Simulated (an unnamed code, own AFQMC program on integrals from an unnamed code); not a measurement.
# AlPH (doublet): quantum Monte Carlo beside coupled cluster at angle P2–Al1–H3 = 72.3°, cc-pVDZ, part 2 of 2

unnamed code, Gaussian basis, and an in-house AFQMC program on its integrals; all values are calculated; cc-pVDZ, frozen cores.

## 10. Phaseless AFQMC, CISD trial on UHF

It reads the integrals that the CCSD(T) run on this determinant wrote.

The run is started by

```bash
afqmc ham --method phaseless --trial cisd --walkers 60 --populations 1 --least-time 40 --time-step 0.005 --steps-per-block 50 --equilibration-blocks 28 --max-blocks 300 --target-error 0.00036 --factor-cut 1e-05 --start spin_pure --seed 6813 --release-times 0.24,0.51,0.99,1.62,2.4 --release-step 0.03 --release-every 4 --taylor-order 6
```

Standard output:

```text
orbitals 31  electrons 5 4  factors 232 of 416
reference energy -583.13672779 Eh
CCSD correlation -0.18171221 Eh in 18 cycles, weight of the determinant in the CISD state 0.7808
energy of the start -583.307171 Eh
 block  time / (1/Eh)  mean weight  energy / Eh
     1     0.250  0.9996  -583.309039
     2     0.500  0.9987  -583.313107
     3     0.750  1.0004  -583.317197
     4     1.000  1.0004  -583.319391
     5     1.250  1.0008  -583.320410
     6     1.500  1.0000  -583.323040
     7     1.750  1.0004  -583.325078
     8     2.000  1.0003  -583.323899
     9     2.250  1.0011  -583.326830
    10     2.500  1.0011  -583.328430
    17     4.250  0.9988  -583.339457
    25     6.250  1.0013  -583.328415
    33     8.250  1.0003  -583.326960
    41    10.250  0.9990  -583.328912
    49    12.250  1.0002  -583.329314
    57    14.250  0.9996  -583.327442
    65    16.250  0.9995  -583.335263
    73    18.250  1.0009  -583.326745
    81    20.250  0.9980  -583.332394
    89    22.250  1.0008  -583.333707
    97    24.250  1.0012  -583.331119
   105    26.250  0.9998  -583.344361
   113    28.250  0.9971  -583.330418
   121    30.250  1.0004  -583.322808
   129    32.250  1.0019  -583.328819
   137    34.250  0.9984  -583.332796
   145    36.250  0.9994  -583.328772
   153    38.250  0.9982  -583.330806
   161    40.250  0.9974  -583.331265
   169    42.250  1.0004  -583.327353
   177    44.250  0.9984  -583.316914
   185    46.250  0.9996  -583.332246
   193    48.250  1.0009  -583.327237
   201    50.250  1.0000  -583.327412
   209    52.250  0.9990  -583.323416
   217    54.250  0.9978  -583.326371
   225    56.250  0.9981  -583.340486
   233    58.250  0.9968  -583.323032
   241    60.250  0.9996  -583.333603
   249    62.250  0.9986  -583.331967
   257    64.250  0.9994  -583.329741
   265    66.250  0.9980  -583.327800
   273    68.250  0.9984  -583.333475
   281    70.250  0.9982  -583.329959
   289    72.250  1.0007  -583.328011
   297    74.250  0.9990  -583.324501
   305    76.250  0.9985  -583.327402
   313    78.250  0.9996  -583.326741
   321    80.250  1.0013  -583.328487
blocks merged  error / Eh  count
     1  0.000323  300
     2  0.000418  150
     4  0.000504  75
     8  0.000591  37
    16  0.000647  18
    32  0.000682  9
released: time / (1/Eh)  energy / Eh  error  mean overlap
  0.24  -583.329361  0.000823  1.0032
  0.51  -583.330388  0.000876  1.0041
  0.99  -583.331056  0.000594  1.0053
  1.62  -583.330640  0.000965  1.0078
  2.40  -583.333189  0.000778  0.9794
energy -583.329265 +/- 0.000647 Eh
```

Hardware: 1 thread of AMD EPYC, shared host.

Energy -15873.1979 ± 0.0176 eV. Caveats: constraint bias not in the error; error above the target.

## 11. CCSD(T) on ROHF

in.yaml

```yaml
crystal:
  periodic: [false, false, false]
  atoms:
    - {symbol: Al, position_ang: [-0.931338, 0.000000, 0.648495]}
    - {symbol: P, position_ang: [0.800051, 0.000000, -0.616371]}
    - {symbol: H, position_ang: [0.345604, 0.000000, 1.581365]}
basis:
  gaussian: {orbitals: cc-pVDZ}
magnetization: {spin_polarized: false, initial_magnetization: 1}
correlation: {method: ccsd_t, electrons: outside_noble_gas, hamiltonian_folder: ham}
```

The run is started by

```bash
dft run in.yaml --threads 1 --pin off --events-out ev --progress --plain --max-ram 1382MiB
```

Standard output, shortened:

```text
Functional definition: HF
  name "HF"
  cite "Fock, Z. Phys. 61, 126 (1930) doi:10.1007/BF01340294"
  parent pbe
[...]
416 factors; integrals over basis functions are off by at most 1.3e-3 eV
[...]
mean field -15867.75205215 eV, -583.1291323680 hartree, gradient 6.9e-6 eV, S^2 0.750000; 10 other end points of the search recorded, 0 dependent functions left out
[...]
determinant -15867.75205215 eV, -583.1291323680 hartree, with singles and doubles -15872.87287901 eV, -583.3173192839 hartree
determinant -15867.16298519 eV, -583.1074845563 hartree, with singles and doubles -15872.54662396 eV, -583.3053296321 hartree
determinant -15865.38080538 eV, -583.0419906562 hartree, with singles and doubles -15870.99386353 eV, -583.2482667386 hartree
determinant -15864.96132139 eV, -583.0265749042 hartree, with singles and doubles -15870.11111544 eV, -583.2158263448 hartree
determinant -15863.94245530 eV, -582.9891322660 hartree, with singles and doubles -15869.36083854 eV, -583.1882541771 hartree
determinant -15867.75205215 eV, -583.1291323680 hartree, with singles and doubles -15872.90115780 eV, -583.3183585102 hartree
determinant -15867.16298519 eV, -583.1074845563 hartree, with singles and doubles -15872.55865017 eV, -583.3057715870 hartree
[...]
unrestricted determinant -15868.10489042 eV, -583.1420989352 hartree, S^2 1.6441
10 core orbitals not correlated: weight in the atoms' cores, before any rotation towards them, 1.000 or more for the frozen orbitals, at most 0.000 for the correlated occupied ones
reference -15867.75205215 eV, -583.1291323680 hartree; 5, 4 occupied and 26, 27 virtual orbitals, 416 factors
second order -4.06110909 eV of doubles, -0.03137834 eV of singles
cycle   1  -5.14910361 eV  change    2.0e-6 eV  update   4.4e-6
perturbative correction -0.28295958 eV, -0.0103985727 hartree
Total energy: -15873.18411535 eV, -583.3287570083 hartree
```

Run time: 16 s. Hardware: 1 thread of AMD EPYC, shared host.

From the report: correlation -5.4321 eV; T1 0.091; largest double amplitude 0.11.

This run also writes the integrals to the folder ham.

## 12. CCSDT(Q) on ROHF

in.yaml: that of step 11 with these lines changed.

```diff
@@ -9,2 +9,2 @@
 magnetization: {spin_polarized: false, initial_magnetization: 1}
-correlation: {method: ccsd_t, electrons: outside_noble_gas, hamiltonian_folder: ham}
+correlation: {method: ccsdt_q, electrons: outside_noble_gas}
```

Same command.

Standard output, shortened:

```text
Functional definition: HF
  name "HF"
  cite "Fock, Z. Phys. 61, 126 (1930) doi:10.1007/BF01340294"
  parent pbe
[...]
784 factors; integrals over basis functions are off by at most 1.9e-7 eV
[...]
mean field -15867.75213340 eV, -583.1291353538 hartree, gradient 6.6e-6 eV, S^2 0.750000; 10 other end points of the search recorded, 0 dependent functions left out
[...]
determinant -15867.75213340 eV, -583.1291353538 hartree, with singles and doubles -15872.87295867 eV, -583.3173222112 hartree
determinant -15867.16305190 eV, -583.1074870080 hartree, with singles and doubles -15872.54669938 eV, -583.3053324038 hartree
determinant -15865.38088036 eV, -583.0419934120 hartree, with singles and doubles -15870.99395074 eV, -583.2482699437 hartree
determinant -15864.96139021 eV, -583.0265774331 hartree, with singles and doubles -15870.11120119 eV, -583.2158294961 hartree
determinant -15863.94254299 eV, -582.9891354884 hartree, with singles and doubles -15869.36092993 eV, -583.1882575358 hartree
determinant -15867.75213340 eV, -583.1291353538 hartree, with singles and doubles -15872.90123630 eV, -583.3183613950 hartree
determinant -15867.16305190 eV, -583.1074870080 hartree, with singles and doubles -15872.55872680 eV, -583.3057744033 hartree
[...]
unrestricted determinant -15868.10496939 eV, -583.1421018372 hartree, S^2 1.6441
10 core orbitals not correlated: weight in the atoms' cores, before any rotation towards them, 1.000 or more for the frozen orbitals, at most 0.000 for the correlated occupied ones
reference -15867.75213340 eV, -583.1291353538 hartree; 5, 4 occupied and 26, 27 virtual orbitals, 784 factors
second order -4.06113725 eV of doubles, -0.03137817 eV of singles
cycle   1  -4.64577296 eV  change   -5.5e-1 eV  update   1.1e-1
[...]
cycle  30  -5.49638356 eV  change   -1.7e-7 eV  update   1.8e-7
perturbative correction -0.03335540 eV, -0.0012257884 hartree
Total energy: -15873.28187236 eV, -583.3323495123 hartree
```

Run time: 48 s. Hardware: 1 thread of AMD EPYC, shared host; peak memory 0.28 GiB.

From the report: correlation -5.5297 eV; T1 0.106; largest double amplitude 0.14.

## 13. Phaseless AFQMC, CISD trial on ROHF

It reads the integrals that the CCSD(T) run on this determinant wrote.

The run is started by

```bash
afqmc ham --method phaseless --trial cisd --walkers 60 --populations 1 --least-time 40 --time-step 0.005 --steps-per-block 50 --equilibration-blocks 28 --max-blocks 300 --target-error 0.00036 --factor-cut 1e-05 --start spin_pure --seed 6813 --release-times 0.24,0.51,0.99,1.62,2.4 --release-step 0.03 --release-every 4 --taylor-order 6
```

Standard output:

```text
orbitals 31  electrons 5 4  factors 232 of 416
reference energy -583.12913237 Eh
CCSD correlation -0.18922615 Eh in 16 cycles, weight of the determinant in the CISD state 0.7417
energy of the start -583.318358 Eh
 block  time / (1/Eh)  mean weight  energy / Eh
     1     0.250  1.0000  -583.315715
     2     0.500  0.9995  -583.316272
     3     0.750  1.0003  -583.318610
     4     1.000  0.9993  -583.320038
     5     1.250  1.0000  -583.320572
     6     1.500  1.0009  -583.322684
     7     1.750  1.0002  -583.321757
     8     2.000  1.0010  -583.322040
     9     2.250  1.0007  -583.323755
    10     2.500  1.0002  -583.323614
    17     4.250  0.9989  -583.329542
    25     6.250  1.0010  -583.327144
    33     8.250  1.0005  -583.324688
    41    10.250  0.9993  -583.331165
    49    12.250  1.0007  -583.329984
    57    14.250  0.9993  -583.335330
    65    16.250  0.9989  -583.331468
    73    18.250  1.0020  -583.336131
    81    20.250  0.9986  -583.340525
    89    22.250  1.0010  -583.330325
    97    24.250  1.0002  -583.326231
   105    26.250  0.9996  -583.324598
   113    28.250  0.9986  -583.322865
   121    30.250  0.9996  -583.320062
   129    32.250  1.0012  -583.323891
   137    34.250  1.0006  -583.326728
   145    36.250  1.0003  -583.329819
   153    38.250  1.0013  -583.342983
   161    40.250  0.9978  -583.337775
   169    42.250  1.0001  -583.324699
   177    44.250  0.9979  -583.327973
   185    46.250  0.9993  -583.319781
   193    48.250  1.0013  -583.331704
   201    50.250  1.0005  -583.332506
   209    52.250  0.9986  -583.315030
   217    54.250  0.9972  -583.323632
   225    56.250  1.0006  -583.325968
   233    58.250  0.9979  -583.329024
   241    60.250  0.9998  -583.326523
   249    62.250  0.9998  -583.332581
   257    64.250  0.9985  -583.330662
   265    66.250  0.9982  -583.325971
   273    68.250  0.9999  -583.331122
   281    70.250  0.9972  -583.325008
   289    72.250  0.9996  -583.327209
   297    74.250  0.9991  -583.322652
   305    76.250  0.9976  -583.338050
   313    78.250  1.0001  -583.327100
   321    80.250  0.9998  -583.325310
blocks merged  error / Eh  count
     1  0.000371  300
     2  0.000457  150
     4  0.000557  75
     8  0.000689  37
    16  0.000771  18
    32  0.000896  9
released: time / (1/Eh)  energy / Eh  error  mean overlap
  0.24  -583.329527  0.000663  1.0014
  0.51  -583.329949  0.000669  1.0020
  0.99  -583.331102  0.000752  1.0054
  1.62  -583.331669  0.000769  1.0144
  2.40  -583.333136  0.001016  0.9889
energy -583.329454 +/- 0.000771 Eh
```

Energy -15873.2031 ± 0.0210 eV. Caveats: constraint bias not in the error; error above the target.

## 14. AFQMC on the ladder

On the UHF determinant, counted from CCSDT(Q) (a yardstick, not exact):

```
                                              level  energy (eV)  from CCSDT(Q) (kJ/mol)  statistical error (kJ/mol)
                                                 HF  -15867.9587                  +513.9                                     
                                                MP2  -15871.8472                  +138.8                                     
                                               CCSD  -15872.9034                   +36.9                                     
                                            CCSD(T)  -15873.1768                   +10.5                                     
                                           CCSDT(Q)  -15873.2853                     0.0                                     
Phaseless AFQMC, CISD trial, step 0.005, 60 walkers  -15873.1979                    +8.4                         1.7
```

On the ROHF determinant, counted from CCSDT(Q) (a yardstick, not exact):

```
                                              level  energy (eV)  from CCSDT(Q) (kJ/mol)  statistical error (kJ/mol)
                                                 HF  -15867.7521                  +533.5                                     
                                                MP2  -15871.8445                  +138.7                                     
                                               CCSD  -15872.9012                   +36.7                                     
                                            CCSD(T)  -15873.1841                    +9.4                                     
                                           CCSDT(Q)  -15873.2819                     0.0                                     
Phaseless AFQMC, CISD trial, step 0.005, 60 walkers  -15873.2031                    +7.6                         2.0
```

The functionals' totals stand on their own zeros and serve differences with other points: PBE -15890.852 eV; r2SCAN -15897.305 eV; PBE0 -15892.108 eV; B3LYP -15899.823 eV; wB97M-V -15897.599 eV; B2PLYP -15891.759 eV.

## 15. Outcome

The summary covers parts 1 to 2.

| quantity | value |
| --- | --- |
| CCSD(T) on UHF from CCSDT(Q) | +10.5 kJ/mol |
| Phaseless AFQMC, CISD trial on UHF from CCSDT(Q) | +8.4 ± 1.7 kJ/mol |
| CCSD(T) on ROHF from CCSDT(Q) | +9.4 kJ/mol |
| Phaseless AFQMC, CISD trial on ROHF from CCSDT(Q) | +7.6 ± 2.0 kJ/mol |

In words: On UHF the phaseless walk with the CISD trial lies +8.4 kJ/mol from CCSDT(Q), 5 times its error bar. On ROHF the phaseless walk with the CISD trial lies +7.6 kJ/mol from CCSDT(Q), 4 times its error bar. Error bars are statistical and leave out the constraint, the time step and what remains of the start.
